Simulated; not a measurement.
# C5H8: a ladder of functionals and wavefunction methods

Aim: compute C5H8 with functionals from several rungs and with coupled cluster. The yardstick is the atomisation energy at the CCSD(T) limit.

Computed with an electronic-structure code, Gaussian basis. Level: functionals in def2-TZVPP, the program's frozen cores in correlated methods.

The runs, in order: LDA (SPW92), PBE-D4, revPBE-D4, BLYP-D4, r2SCAN-D4, B97M-V, PBE0-D4, B3LYP-D4, r2SCANh-D4, r2SCAN0-D4, HSE06-D4, BHLYP-D4, CAM-B3LYP-D4, LC-ωPBE, ωB97X-V, ωB97M-V, B2PLYP, PBE-QIDH; CCSD(T)/def2-SVP; CCSD(T)/def2-TZVPP; MP2/def2-QZVPP; extrapolation to the limit; RPA on PBE.

## (1) The relaxed structure

The geometry comes from an earlier relaxation with PBE0-D4 in a triple-zeta def2 set; it is a stationary point, not always the lowest conformer.

SMILES `C=CCC=C`, 13 atoms, charge 0, spin multiplicity 1.

Atoms are counted from 1 here; the program's logs count them from 0.

Bond lengths: C1–C2 1.325 Å, C1–H6 1.086 Å, C1–H7 1.084 Å, C2–C3 1.498 Å, C2–H8 1.088 Å, C3–C4 1.498 Å, C3–H9 1.096 Å, C3–H10 1.096 Å, C4–C5 1.325 Å, C4–H11 1.088 Å, C5–H12 1.086 Å, C5–H13 1.084 Å. Angles: C2–C1–H6 121.4°, C2–C1–H7 121.6°, H6–C1–H7 117.0°, C1–C2–C3 124.9°, C1–C2–H8 119.4°, C3–C2–H8 115.6°, C2–C3–C4 111.8°, C2–C3–H9 109.0°, C2–C3–H10 109.8°, C4–C3–H9 109.8°, C4–C3–H10 109.0°, H9–C3–H10 107.3°, C3–C4–C5 124.9°, C3–C4–H11 115.6°, C5–C4–H11 119.4°, C4–C5–H12 121.4°, C4–C5–H13 121.6°, H12–C5–H13 117.0°.

As a file:

```mol
C5H8
  3D, bonds by distance, orders not assigned

 13 12  0  0  0  0  0  0  0  0999 V2000
   -0.9143    1.6009   -1.4745 C   0  0
    0.0311    0.8768   -0.8934 C   0  0
   -0.1541   -0.5146   -0.3709 C   0  0
    0.0629   -0.5863    1.1093 C   0  0
    1.0115   -1.2956    1.7034 C   0  0
   -1.9160    1.2092   -1.6237 H   0  0
   -0.7226    2.6083   -1.8254 H   0  0
    1.0222    1.3041   -0.7543 H   0  0
   -1.1668   -0.8552   -0.6146 H   0  0
    0.5474   -1.1943   -0.8676 H   0  0
   -0.6139    0.0139    1.7142 H   0  0
    1.7083   -1.9005    1.1309 H   0  0
    1.1248   -1.3014    2.7813 H   0  0
  1  2  8  0
  2  3  8  0
  3  4  8  0
  4  5  8  0
  1  6  8  0
  1  7  8  0
  2  8  8  0
  3  9  8  0
  3 10  8  0
  4 11  8  0
  5 12  8  0
  5 13  8  0
M  END
```

## (2) LDA

This LDA is Slater exchange with PW92 correlation.

in.yaml reads:

```yaml
crystal:
  periodic: [false, false, false]
  atoms:
    - {symbol: C, position_ang: [-0.914283, 1.600929, -1.474527]}
    - {symbol: C, position_ang: [0.031088, 0.876757, -0.893371]}
    - {symbol: C, position_ang: [-0.154127, -0.514555, -0.370890]}
    - {symbol: C, position_ang: [0.062915, -0.586341, 1.109253]}
    - {symbol: C, position_ang: [1.011482, -1.295624, 1.703445]}
    - {symbol: H, position_ang: [-1.916046, 1.209161, -1.623725]}
    - {symbol: H, position_ang: [-0.722632, 2.608302, -1.825427]}
    - {symbol: H, position_ang: [1.022194, 1.304141, -0.754252]}
    - {symbol: H, position_ang: [-1.166771, -0.855166, -0.614629]}
    - {symbol: H, position_ang: [0.547366, -1.194319, -0.867555]}
    - {symbol: H, position_ang: [-0.613922, 0.013896, 1.714161]}
    - {symbol: H, position_ang: [1.708328, -1.900506, 1.130936]}
    - {symbol: H, position_ang: [1.124808, -1.301374, 2.781283]}
basis:
  gaussian: {orbitals: def2-TZVPP}
hamiltonian: {xc: lda}
output: {orbitals: {seedname: orbitals}}
```

Started as:

```
> dft run in.yaml --threads 4 --pin off --events-out ev --progress --plain --max-ram 10444MiB
```

The runs that follow: PBE-D4 (GGA); revPBE-D4 (GGA); BLYP-D4 (GGA); r2SCAN-D4 (meta-GGA); B97M-V (meta-GGA); PBE0-D4 (hybrid); B3LYP-D4 (hybrid); r2SCANh-D4 (hybrid); r2SCAN0-D4 (hybrid); HSE06-D4 (hybrid); BHLYP-D4 (hybrid); CAM-B3LYP-D4 (range-separated); LC-ωPBE (range-separated); ωB97X-V (range-separated); ωB97M-V (range-separated); B2PLYP (double hybrid); PBE-QIDH (double hybrid); CCSD(T) in def2-SVP; CCSD(T) in def2-TZVPP; MP2 in def2-QZVPP; RPA on PBE orbitals.

Before running them: what should the planned runs give, taken together? Wanted: atomisation energy, CCSD(T)/CBS; farthest beyond LDA; mean size of error, GGA; mean size of error, meta-GGA; mean size of error, hybrid; mean size of error, range-separated; mean size of error, double hybrid; gap, smallest and largest; T1 diagnostic.

The runs gave:

| quantity | value |
| --- | --- |
| atomisation energy, CCSD(T)/CBS | 56.412 eV |
| functionals within 0.282 eV (0.5 %) | revPBE-D4, BLYP-D4, r2SCAN-D4, B97M-V, B3LYP-D4, r2SCANh-D4, LC-ωPBE, ωB97X-V, ωB97M-V, PBE-QIDH |
| farthest beyond LDA | PBE-D4 (+1.426 eV) |
| mean size of error, GGA | 0.546 eV |
| mean size of error, meta-GGA | 0.186 eV |
| mean size of error, hybrid | 0.521 eV |
| mean size of error, range-separated | 0.138 eV |
| mean size of error, double hybrid | 0.190 eV |
| gap, smallest and largest | 5.04 eV (LDA (SPW92)), 12.27 eV (LC-ωPBE) |
| T1 diagnostic | 0.0107 |
| triples share of the correlation energy | 4.3 % |

What this shows: LDA overbinds by 7.763 eV (14 %). PBE-D4 misses by +1.426 eV. Double hybrids carry the basis error of their MP2 part in triple zeta, and no dispersion term here, so their miss is partly the set-up's. The rungs range-separated, meta-GGA, double hybrid miss on average by less than the doubt on the reference (0.282 eV), so they tie. Misses under about 0.282 eV are within the doubt on the reference itself, which lacks core-valence correlation, relativity and higher excitations. Hartree-Fock recovers 75 % of the binding; the rest is correlation. CCSD(T) in def2-SVP is off by -1.976 eV, more than most functionals: a good method in a small basis is no reference. The gap grows from 5.0 to 12.3 eV across the functionals, mostly with the share of exact exchange. Against the measured enthalpy of formation, CCSD(T)/CBS is off by +0.162 eV and PBE-D4 by -1.264 eV. Left out at every level are anharmonicity, which would lower the calculated values a little, and the spin-orbit lowering of the C atoms, which would raise them a little; core-valence correlation, missing in the reference, would lower it.

**Sources of the measured values.**

From CRC Handbook of Chemistry and Physics, for the gas of C5H8 at 298.15 K: enthalpy of formation 105.7 kJ/mol.

Time and hardware: 23 of the runs behind this (inputs of 13 atoms) took 1.2 s to 2.6 min of wall time each (median 3.6 s), on 4 threads of AMD EPYC 7R43. Of these: revPBE-D4/def2-TZVPP single point, 1.7 s; PBE-D4/def2-TZVPP single point, 2.3 s; r2SCAN-D4/def2-TZVPP single point, 3.6 s; B3LYP-D4/def2-TZVPP single point, 4 s; wB97M-V/def2-TZVPP single point, 8 s; PBE0-D4/def2-TZVP vibrational analysis, 2.6 min. This isn't a like-for-like benchmark. The hosts were shared, so the times are rough. The program was a development build.
